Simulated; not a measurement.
# Al₂H (doublet): r2SCAN, PBE0 over a scan of the distance Al1–H3, cc-pVDZ

How well do these functionals follow the top wave-function level for Al₂H (doublet) over a scan of the distance Al1–H3?

Computed with an electronic-structure code, Gaussian basis. Level: cc-pVDZ, all electrons in the functionals.

To be run: r2SCAN, PBE0, at 1.311 Å; 1.478 Å; 1.619 Å; 1.737 Å; 1.995 Å; 2.271 Å; 2.548 Å; 2.950 Å; 3.588 Å; 4.328 Å; 5.455 Å.

15 further runs of the same task are left out: 13 that didn't finish, 2 set aside as unsound or not needed.

## 1. The system

The geometry derives from a PBE0/def2-TZVP stationary point (not a proven minimum). One bond is set to the value named and the two fragments are kept rigid.

3 atoms, charge 0, spin multiplicity 2.

Atoms are counted from 1 here; the program's logs count them from 0.

Bond lengths: Al1–Al2 2.677 Å, Al1–H3 1.619 Å. Angles: Al2–Al1–H3 180.0°.

No dispersion term is added.

The geometry shown and the zero of energy belong to the point 1.619 Å. The yardstick, UCCSDT(Q), and other wave-function levels (R restricted, U unrestricted, valence and pair active spaces) come from earlier runs.

## 2. r2SCAN, 1.311 Å

in.yaml reads:

```yaml
crystal:
  periodic: [false, false, false]
  atoms:
    - {symbol: Al, position_ang: [0.000000, 0.000000, 0.455313]}
    - {symbol: Al, position_ang: [0.000000, 0.000000, -2.221625]}
    - {symbol: H, position_ang: [0.000000, 0.000000, 1.766313]}
basis:
  gaussian: {orbitals: cc-pVDZ}
magnetization: {spin_polarized: true, initial_magnetization: 1}
hamiltonian: {xc: {name: r2SCAN}}
```

The run is started by

```console
$ dft run in.yaml --threads 1 --pin off --events-out ev --progress --plain --max-ram 2393MiB
```

What it wrote:

```text
Functional definition: r2SCAN
  name "r2SCAN"
  cite "Furness, Kaplan, Ning, Perdew & Sun, J. Phys. Chem. Lett. 11, 8208 (2020) doi:10.1021/acs.jpclett.0c02405"
  cite "Furness, Kaplan, Ning, Perdew & Sun, J. Phys. Chem. Lett. 11, 9248 (2020) doi:10.1021/acs.jpclett.0c03077"
  parent r2scan
  parameter k0 = 0.174
  parameter k1 = 0.065
  parameter a1 = 4.9479
  exchange = r2scan_x(k0 = k0, k1 = k1, a1 = a1)
  correlation = r2scan_c
406 factors; integrals over basis functions are off by at most 1.3e-3 eV
mean field evaluation 1: about -13204.5113 eV, gradient 7.4e0 eV
mean field evaluation 2: about -13204.6310 eV, gradient 5.5e0 eV
mean field evaluation 4: about -13205.0547 eV, gradient 2.4e-1 eV
mean field evaluation 8: about -13205.0549 eV, gradient 3.1e-2 eV
mean field evaluation 16: about -13205.0550 eV, gradient 1.8e-5 eV
mean field evaluation 32: about -13205.0558 eV, gradient 3.7e-3 eV
mean field evaluation 64: about -13204.2560 eV, gradient 2.8e-1 eV
mean field evaluation 96: about -13205.0791 eV, gradient 2.6e-5 eV
mean field -13205.07906013 eV, -485.2777047359 hartree, gradient 2.6e-5 eV, S^2 1.056916; 11 other end points of the search recorded, 0 dependent functions left out
reference -13205.07907472 eV, -485.2777052719 hartree; 14, 13 occupied and 27, 28 virtual orbitals, 406 factors
Total energy: -13205.07907472 eV, -485.2777052719 hartree
```

Run time: 6.5 s. Hardware: 1 thread of Intel Xeon Platinum 8488C, shared host.

From the report: ⟨S²⟩ of the determinant 1.057 (pure doublet: 0.75).

## 3. r2SCAN, 1.478 Å

in.yaml reads:

```yaml
crystal:
  periodic: [false, false, false]
  atoms:
    - {symbol: Al, position_ang: [0.000000, 0.000000, 0.399646]}
    - {symbol: Al, position_ang: [0.000000, 0.000000, -2.277292]}
    - {symbol: H, position_ang: [0.000000, 0.000000, 1.877646]}
basis:
  gaussian: {orbitals: cc-pVDZ}
magnetization: {spin_polarized: true, initial_magnetization: 1}
hamiltonian: {xc: {name: r2SCAN}}
```

The command is unchanged.

What it wrote, cut to the lines that bear on the results:

```text
Functional definition: r2SCAN
  name "r2SCAN"
  cite "Furness, Kaplan, Ning, Perdew & Sun, J. Phys. Chem. Lett. 11, 8208 (2020) doi:10.1021/acs.jpclett.0c02405"
  cite "Furness, Kaplan, Ning, Perdew & Sun, J. Phys. Chem. Lett. 11, 9248 (2020) doi:10.1021/acs.jpclett.0c03077"
  parent r2scan
[...]
406 factors; integrals over basis functions are off by at most 1.2e-3 eV
[...]
mean field -13205.78828789 eV, -485.3037683752 hartree, gradient 2.1e-5 eV, S^2 0.994101; 13 other end points of the search recorded, 0 dependent functions left out
reference -13205.78830248 eV, -485.3037689112 hartree; 14, 13 occupied and 27, 28 virtual orbitals, 406 factors
Total energy: -13205.78830248 eV, -485.3037689112 hartree
```

Run time: 6 s. Hardware: 1 thread of Intel Xeon Platinum 8488C, shared host.

From the report: ⟨S²⟩ of the determinant 0.994 (pure doublet: 0.75).

## 4. r2SCAN, 1.619 Å

in.yaml reads:

```yaml
crystal:
  periodic: [false, false, false]
  atoms:
    - {symbol: Al, position_ang: [0.000000, 0.000000, 0.352569]}
    - {symbol: Al, position_ang: [0.000000, 0.000000, -2.324369]}
    - {symbol: H, position_ang: [0.000000, 0.000000, 1.971799]}
basis:
  gaussian: {orbitals: cc-pVDZ}
magnetization: {spin_polarized: true, initial_magnetization: 1}
hamiltonian: {xc: {name: r2SCAN}}
output: {forces: true}
```

The command is unchanged.

What it wrote, cut to the lines that bear on the results:

```text
Functional definition: r2SCAN
  name "r2SCAN"
  cite "Furness, Kaplan, Ning, Perdew & Sun, J. Phys. Chem. Lett. 11, 8208 (2020) doi:10.1021/acs.jpclett.0c02405"
  cite "Furness, Kaplan, Ning, Perdew & Sun, J. Phys. Chem. Lett. 11, 9248 (2020) doi:10.1021/acs.jpclett.0c03077"
  parent r2scan
[...]
406 factors; integrals over basis functions are off by at most 1.0e-3 eV
[...]
mean field -13205.93593736 eV, -485.3091943932 hartree, gradient 6.0e-6 eV, S^2 0.937784; 13 other end points of the search recorded, 0 dependent functions left out
[...]
reference -13205.93595186 eV, -485.3091949259 hartree; 14, 13 occupied and 27, 28 virtual orbitals, 406 factors
WARN: the results are in doubt because the forces break the atoms' symmetry
Total energy: -13205.93595186 eV, -485.3091949259 hartree
Atom 0 at     0.000000     0.000000     0.352569 Å, force     0.003734     0.000000    -0.143209 eV/Å
Atom 1 at     0.000000     0.000000    -2.324369 Å, force    -0.001407    -0.000000     0.061285 eV/Å
Atom 2 at     0.000000     0.000000     1.971799 Å, force    -0.002327    -0.000000     0.081925 eV/Å
Dipole moment:    -0.004483     0.000000     0.058706 e Å
In doubt: the forces break the atoms' symmetry
```

Wall time 6 s (1 thread of Intel Xeon Platinum 8488C, shared host).

From the report: ⟨S²⟩ of the determinant 0.938 (pure doublet: 0.75). Mind the lines of doubt at the end of the log.

## 5. r2SCAN, 1.737 Å

in.yaml reads:

```yaml
crystal:
  periodic: [false, false, false]
  atoms:
    - {symbol: Al, position_ang: [0.000000, 0.000000, 0.313313]}
    - {symbol: Al, position_ang: [0.000000, 0.000000, -2.363625]}
    - {symbol: H, position_ang: [0.000000, 0.000000, 2.050313]}
basis:
  gaussian: {orbitals: cc-pVDZ}
magnetization: {spin_polarized: true, initial_magnetization: 1}
hamiltonian: {xc: {name: r2SCAN}}
```

Same command.

What it wrote, cut to the lines that bear on the results:

```text
Functional definition: r2SCAN
  name "r2SCAN"
  cite "Furness, Kaplan, Ning, Perdew & Sun, J. Phys. Chem. Lett. 11, 8208 (2020) doi:10.1021/acs.jpclett.0c02405"
  cite "Furness, Kaplan, Ning, Perdew & Sun, J. Phys. Chem. Lett. 11, 9248 (2020) doi:10.1021/acs.jpclett.0c03077"
  parent r2scan
[...]
406 factors; integrals over basis functions are off by at most 9.3e-4 eV
[...]
mean field -13205.87880423 eV, -485.3070947891 hartree, gradient 1.3e-5 eV, S^2 0.889517; 13 other end points of the search recorded, 0 dependent functions left out
reference -13205.87881861 eV, -485.3070953178 hartree; 14, 13 occupied and 27, 28 virtual orbitals, 406 factors
Total energy: -13205.87881861 eV, -485.3070953178 hartree
```

Wall time 6 s (1 thread of Intel Xeon Platinum 8488C, shared host).

From the report: ⟨S²⟩ of the determinant 0.890 (pure doublet: 0.75).

From 1.619 Å: +5.5 kJ/mol.

## 6. r2SCAN, 1.995 Å

in.yaml reads:

```yaml
crystal:
  periodic: [false, false, false]
  atoms:
    - {symbol: Al, position_ang: [0.000000, 0.000000, 0.227313]}
    - {symbol: Al, position_ang: [0.000000, 0.000000, -2.449625]}
    - {symbol: H, position_ang: [0.000000, 0.000000, 2.222313]}
basis:
  gaussian: {orbitals: cc-pVDZ}
magnetization: {spin_polarized: true, initial_magnetization: 1}
hamiltonian: {xc: {name: r2SCAN}}
```

Launched as before.

What it wrote, cut to the lines that bear on the results:

```text
Functional definition: r2SCAN
  name "r2SCAN"
  cite "Furness, Kaplan, Ning, Perdew & Sun, J. Phys. Chem. Lett. 11, 8208 (2020) doi:10.1021/acs.jpclett.0c02405"
  cite "Furness, Kaplan, Ning, Perdew & Sun, J. Phys. Chem. Lett. 11, 9248 (2020) doi:10.1021/acs.jpclett.0c03077"
  parent r2scan
[...]
406 factors; integrals over basis functions are off by at most 1.2e-3 eV
[...]
mean field -13205.47103802 eV, -485.2921096576 hartree, gradient 7.4e-6 eV, S^2 0.783101; 14 other end points of the search recorded, 0 dependent functions left out
reference -13205.47105221 eV, -485.2921101791 hartree; 14, 13 occupied and 27, 28 virtual orbitals, 406 factors
Total energy: -13205.47105221 eV, -485.2921101791 hartree
```

Run time: 8 s. Hardware: 1 thread of Intel Xeon Platinum 8488C, shared host.

From the report: ⟨S²⟩ of the determinant 0.783 (pure doublet: 0.75).

From 1.619 Å: +44.9 kJ/mol.

## 7. r2SCAN, 2.271 Å

in.yaml reads:

```yaml
crystal:
  periodic: [false, false, false]
  atoms:
    - {symbol: Al, position_ang: [0.000000, 0.000000, 0.135313]}
    - {symbol: Al, position_ang: [0.000000, 0.000000, -2.541625]}
    - {symbol: H, position_ang: [0.000000, 0.000000, 2.406313]}
basis:
  gaussian: {orbitals: cc-pVDZ}
magnetization: {spin_polarized: true, initial_magnetization: 1}
hamiltonian: {xc: {name: r2SCAN}}
```

Launched as before.

What it wrote, cut to the lines that bear on the results:

```text
Functional definition: r2SCAN
  name "r2SCAN"
  cite "Furness, Kaplan, Ning, Perdew & Sun, J. Phys. Chem. Lett. 11, 8208 (2020) doi:10.1021/acs.jpclett.0c02405"
  cite "Furness, Kaplan, Ning, Perdew & Sun, J. Phys. Chem. Lett. 11, 9248 (2020) doi:10.1021/acs.jpclett.0c03077"
  parent r2scan
[...]
406 factors; integrals over basis functions are off by at most 1.1e-3 eV
[...]
mean field -13204.89120262 eV, -485.2708010997 hartree, gradient 4.7e-6 eV, S^2 0.760054; 16 other end points of the search recorded, 0 dependent functions left out
reference -13204.89121668 eV, -485.2708016164 hartree; 14, 13 occupied and 27, 28 virtual orbitals, 406 factors
Total energy: -13204.89121668 eV, -485.2708016164 hartree
```

Wall time 6 s (1 thread of Intel Xeon Platinum 8488C, shared host).

From the report: ⟨S²⟩ of the determinant 0.760 (pure doublet: 0.75).

From 1.619 Å: +100.8 kJ/mol.

## 8. r2SCAN, 2.548 Å

in.yaml reads:

```yaml
crystal:
  periodic: [false, false, false]
  atoms:
    - {symbol: Al, position_ang: [0.000000, 0.000000, 0.042979]}
    - {symbol: Al, position_ang: [0.000000, 0.000000, -2.633959]}
    - {symbol: H, position_ang: [0.000000, 0.000000, 2.590979]}
basis:
  gaussian: {orbitals: cc-pVDZ}
magnetization: {spin_polarized: true, initial_magnetization: 1}
hamiltonian: {xc: {name: r2SCAN}}
output: {forces: true}
```

Launched as before.

What it wrote, cut to the lines that bear on the results:

```text
Functional definition: r2SCAN
  name "r2SCAN"
  cite "Furness, Kaplan, Ning, Perdew & Sun, J. Phys. Chem. Lett. 11, 8208 (2020) doi:10.1021/acs.jpclett.0c02405"
  cite "Furness, Kaplan, Ning, Perdew & Sun, J. Phys. Chem. Lett. 11, 9248 (2020) doi:10.1021/acs.jpclett.0c03077"
  parent r2scan
[...]
406 factors; integrals over basis functions are off by at most 9.4e-4 eV
[...]
mean field -13204.32524385 eV, -485.2500024985 hartree, gradient 9.4e-6 eV, S^2 0.815686; 16 other end points of the search recorded, 0 dependent functions left out
[...]
reference -13204.32525781 eV, -485.2500030114 hartree; 14, 13 occupied and 27, 28 virtual orbitals, 406 factors
Total energy: -13204.32525781 eV, -485.2500030114 hartree
Atom 0 at     0.000000     0.000000     0.042979 Å, force     0.000000    -0.000000     2.052371 eV/Å
Atom 1 at     0.000000     0.000000    -2.633959 Å, force    -0.000000     0.000000    -0.195702 eV/Å
Atom 2 at     0.000000     0.000000     2.590979 Å, force    -0.000000     0.000000    -1.856669 eV/Å
Dipole moment:     0.000000     0.000000    -0.600655 e Å
```

It took 7.5 s on 1 thread of Intel Xeon Platinum 8488C, shared host.

From the report: ⟨S²⟩ of the determinant 0.816 (pure doublet: 0.75).

From 1.619 Å: +155.4 kJ/mol.

## 9. r2SCAN, 2.950 Å

in.yaml reads:

```yaml
crystal:
  periodic: [false, false, false]
  atoms:
    - {symbol: Al, position_ang: [0.000000, 0.000000, -0.091021]}
    - {symbol: Al, position_ang: [0.000000, 0.000000, -2.767959]}
    - {symbol: H, position_ang: [0.000000, 0.000000, 2.858979]}
basis:
  gaussian: {orbitals: cc-pVDZ}
magnetization: {spin_polarized: true, initial_magnetization: 1}
hamiltonian: {xc: {name: r2SCAN}}
output: {forces: true}
```

Same command.

What it wrote, cut to the lines that bear on the results:

```text
Functional definition: r2SCAN
  name "r2SCAN"
  cite "Furness, Kaplan, Ning, Perdew & Sun, J. Phys. Chem. Lett. 11, 8208 (2020) doi:10.1021/acs.jpclett.0c02405"
  cite "Furness, Kaplan, Ning, Perdew & Sun, J. Phys. Chem. Lett. 11, 9248 (2020) doi:10.1021/acs.jpclett.0c03077"
  parent r2scan
[...]
406 factors; integrals over basis functions are off by at most 7.8e-4 eV
[...]
mean field -13203.81787358 eV, -485.2313569850 hartree, gradient 7.5e-6 eV, S^2 1.348179; 17 other end points of the search recorded, 0 dependent functions left out
[...]
reference -13203.81788790 eV, -485.2313575112 hartree; 14, 13 occupied and 27, 28 virtual orbitals, 406 factors
Total energy: -13203.81788790 eV, -485.2313575112 hartree
Atom 0 at     0.000000     0.000000    -0.091021 Å, force     0.000000     0.000000     1.104224 eV/Å
Atom 1 at     0.000000     0.000000    -2.767959 Å, force    -0.000000    -0.000000    -0.261420 eV/Å
Atom 2 at     0.000000     0.000000     2.858979 Å, force    -0.000000     0.000000    -0.842804 eV/Å
Dipole moment:    -0.000000    -0.000000    -0.503032 e Å
```

It took 7.5 s on 1 thread of Intel Xeon Platinum 8488C, shared host.

From the report: ⟨S²⟩ of the determinant 1.348 (pure doublet: 0.75). The determinant is far from a pure spin state, so its energy mixes those of several spin states (harmless only where they are near-degenerate, as at dissociation).

From 1.619 Å: +204.4 kJ/mol.

## 10. r2SCAN, 3.588 Å

in.yaml reads:

```yaml
crystal:
  periodic: [false, false, false]
  atoms:
    - {symbol: Al, position_ang: [0.000000, 0.000000, -0.303687]}
    - {symbol: Al, position_ang: [0.000000, 0.000000, -2.980625]}
    - {symbol: H, position_ang: [0.000000, 0.000000, 3.284313]}
basis:
  gaussian: {orbitals: cc-pVDZ}
magnetization: {spin_polarized: true, initial_magnetization: 1}
hamiltonian: {xc: {name: r2SCAN}}
```

Same command.

What it wrote, cut to the lines that bear on the results:

```text
Functional definition: r2SCAN
  name "r2SCAN"
  cite "Furness, Kaplan, Ning, Perdew & Sun, J. Phys. Chem. Lett. 11, 8208 (2020) doi:10.1021/acs.jpclett.0c02405"
  cite "Furness, Kaplan, Ning, Perdew & Sun, J. Phys. Chem. Lett. 11, 9248 (2020) doi:10.1021/acs.jpclett.0c03077"
  parent r2scan
[...]
406 factors; integrals over basis functions are off by at most 6.9e-4 eV
[...]
mean field -13203.47735344 eV, -485.2188431005 hartree, gradient 2.2e-6 eV, S^2 1.606309; 17 other end points of the search recorded, 0 dependent functions left out
reference -13203.47736836 eV, -485.2188436488 hartree; 14, 13 occupied and 27, 28 virtual orbitals, 406 factors
Total energy: -13203.47736836 eV, -485.2188436488 hartree
```

Wall time 9.5 s (1 thread of Intel Xeon Platinum 8488C, shared host).

From the report: ⟨S²⟩ of the determinant 1.606 (pure doublet: 0.75). The determinant is far from a pure spin state, so its energy mixes those of several spin states (harmless only where they are near-degenerate, as at dissociation).

From 1.619 Å: +237.2 kJ/mol.

## 11. r2SCAN, 4.328 Å

in.yaml reads:

```yaml
crystal:
  periodic: [false, false, false]
  atoms:
    - {symbol: Al, position_ang: [0.000000, 0.000000, -0.550354]}
    - {symbol: Al, position_ang: [0.000000, 0.000000, -3.227292]}
    - {symbol: H, position_ang: [0.000000, 0.000000, 3.777646]}
basis:
  gaussian: {orbitals: cc-pVDZ}
magnetization: {spin_polarized: true, initial_magnetization: 1}
hamiltonian: {xc: {name: r2SCAN}}
```

The command is unchanged.

What it wrote, cut to the lines that bear on the results:

```text
Functional definition: r2SCAN
  name "r2SCAN"
  cite "Furness, Kaplan, Ning, Perdew & Sun, J. Phys. Chem. Lett. 11, 8208 (2020) doi:10.1021/acs.jpclett.0c02405"
  cite "Furness, Kaplan, Ning, Perdew & Sun, J. Phys. Chem. Lett. 11, 9248 (2020) doi:10.1021/acs.jpclett.0c03077"
  parent r2scan
[...]
407 factors; integrals over basis functions are off by at most 6.9e-4 eV
[...]
mean field -13203.33461695 eV, -485.2135976313 hartree, gradient 1.5e-6 eV, S^2 1.710081; 18 other end points of the search recorded, 0 dependent functions left out
reference -13203.33463241 eV, -485.2135981996 hartree; 14, 13 occupied and 27, 28 virtual orbitals, 407 factors
Total energy: -13203.33463241 eV, -485.2135981996 hartree
```

It took 13 s on 1 thread of Intel Xeon Platinum 8488C, shared host.

From the report: ⟨S²⟩ of the determinant 1.710 (pure doublet: 0.75). The determinant is far from a pure spin state, so its energy mixes those of several spin states (harmless only where they are near-degenerate, as at dissociation).

From 1.619 Å: +251.0 kJ/mol.

## 12. r2SCAN, 5.455 Å

in.yaml reads:

```yaml
crystal:
  periodic: [false, false, false]
  atoms:
    - {symbol: Al, position_ang: [0.000000, 0.000000, -0.926021]}
    - {symbol: Al, position_ang: [0.000000, 0.000000, -3.602959]}
    - {symbol: H, position_ang: [0.000000, 0.000000, 4.528979]}
basis:
  gaussian: {orbitals: cc-pVDZ}
magnetization: {spin_polarized: true, initial_magnetization: 1}
hamiltonian: {xc: {name: r2SCAN}}
output: {forces: true}
```

Same command.

What it wrote, cut to the lines that bear on the results:

```text
Functional definition: r2SCAN
  name "r2SCAN"
  cite "Furness, Kaplan, Ning, Perdew & Sun, J. Phys. Chem. Lett. 11, 8208 (2020) doi:10.1021/acs.jpclett.0c02405"
  cite "Furness, Kaplan, Ning, Perdew & Sun, J. Phys. Chem. Lett. 11, 9248 (2020) doi:10.1021/acs.jpclett.0c03077"
  parent r2scan
[...]
406 factors; integrals over basis functions are off by at most 7.1e-4 eV
[...]
mean field -13203.29064874 eV, -485.2119818294 hartree, gradient 3.9e-6 eV, S^2 1.768245; 28 other end points of the search recorded, 0 dependent functions left out
[...]
reference -13203.29066578 eV, -485.2119824557 hartree; 14, 13 occupied and 27, 28 virtual orbitals, 406 factors
WARN: the results are in doubt because the forces break the atoms' symmetry
Total energy: -13203.29066578 eV, -485.2119824557 hartree
Atom 0 at     0.000000     0.000000    -0.926021 Å, force    -0.001395    -0.000098     0.094839 eV/Å
Atom 1 at     0.000000     0.000000    -3.602959 Å, force     0.000936     0.000065    -0.087020 eV/Å
Atom 2 at     0.000000     0.000000     4.528979 Å, force     0.000459     0.000032    -0.007819 eV/Å
Dipole moment:    -0.124813    -0.008866    -0.007453 e Å
In doubt: the forces break the atoms' symmetry
```

Run time: 31 s. Hardware: 1 thread of Intel Xeon Platinum 8488C, shared host.

From the report: ⟨S²⟩ of the determinant 1.768 (pure doublet: 0.75). The determinant is far from a pure spin state, so its energy mixes those of several spin states (harmless only where they are near-degenerate, as at dissociation). Mind the lines of doubt at the end of the log.

From 1.619 Å: +255.2 kJ/mol.

## 13. PBE0, 1.311 Å

in.yaml reads:

```yaml
crystal:
  periodic: [false, false, false]
  atoms:
    - {symbol: Al, position_ang: [0.000000, 0.000000, 0.455313]}
    - {symbol: Al, position_ang: [0.000000, 0.000000, -2.221625]}
    - {symbol: H, position_ang: [0.000000, 0.000000, 1.766313]}
basis:
  gaussian: {orbitals: cc-pVDZ}
magnetization: {spin_polarized: true, initial_magnetization: 1}
hamiltonian: {xc: {name: PBE0}}
output: {orbitals: {seedname: orbitals}}
```

Same command.

What it wrote, cut to the lines that bear on the results:

```text
Functional definition: PBE0
  name "PBE0"
  cite "Adamo & Barone, J. Chem. Phys. 110, 6158 (1999) doi:10.1063/1.478522"
  cite "Perdew, Burke & Ernzerhof, Phys. Rev. Lett. 77, 3865 (1996) doi:10.1103/PhysRevLett.77.3865"
  parent pbe
[...]
406 factors; integrals over basis functions are off by at most 1.3e-3 eV
[...]
mean field -13200.53633909 eV, -485.1107628166 hartree, gradient 2.0e-6 eV, S^2 0.758104; 4 other end points of the search recorded, 0 dependent functions left out
reference -13200.53636576 eV, -485.1107637967 hartree; 14, 13 occupied and 27, 28 virtual orbitals, 406 factors
Total energy: -13200.53636576 eV, -485.1107637967 hartree
```

Wall time 1.4 s (1 thread of Intel Xeon Platinum 8488C, shared host).

From the report: ⟨S²⟩ of the determinant 0.758 (pure doublet: 0.75).

## 14. PBE0, 1.478 Å

in.yaml reads:

```yaml
crystal:
  periodic: [false, false, false]
  atoms:
    - {symbol: Al, position_ang: [0.000000, 0.000000, 0.399646]}
    - {symbol: Al, position_ang: [0.000000, 0.000000, -2.277292]}
    - {symbol: H, position_ang: [0.000000, 0.000000, 1.877646]}
basis:
  gaussian: {orbitals: cc-pVDZ}
magnetization: {spin_polarized: true, initial_magnetization: 1}
hamiltonian: {xc: {name: PBE0}}
output: {orbitals: {seedname: orbitals}}
```

Same command.

What it wrote, cut to the lines that bear on the results:

```text
Functional definition: PBE0
  name "PBE0"
  cite "Adamo & Barone, J. Chem. Phys. 110, 6158 (1999) doi:10.1063/1.478522"
  cite "Perdew, Burke & Ernzerhof, Phys. Rev. Lett. 77, 3865 (1996) doi:10.1103/PhysRevLett.77.3865"
  parent pbe
[...]
406 factors; integrals over basis functions are off by at most 1.2e-3 eV
[...]
mean field -13201.26015915 eV, -485.1373627133 hartree, gradient 2.6e-6 eV, S^2 0.757965; 2 other end points of the search recorded, 0 dependent functions left out
reference -13201.26018567 eV, -485.1373636877 hartree; 14, 13 occupied and 27, 28 virtual orbitals, 406 factors
Total energy: -13201.26018567 eV, -485.1373636877 hartree
```

Run time: 1.3 s. Hardware: 1 thread of Intel Xeon Platinum 8488C, shared host.

From the report: ⟨S²⟩ of the determinant 0.758 (pure doublet: 0.75).

(Continued in part 2 of 2.)
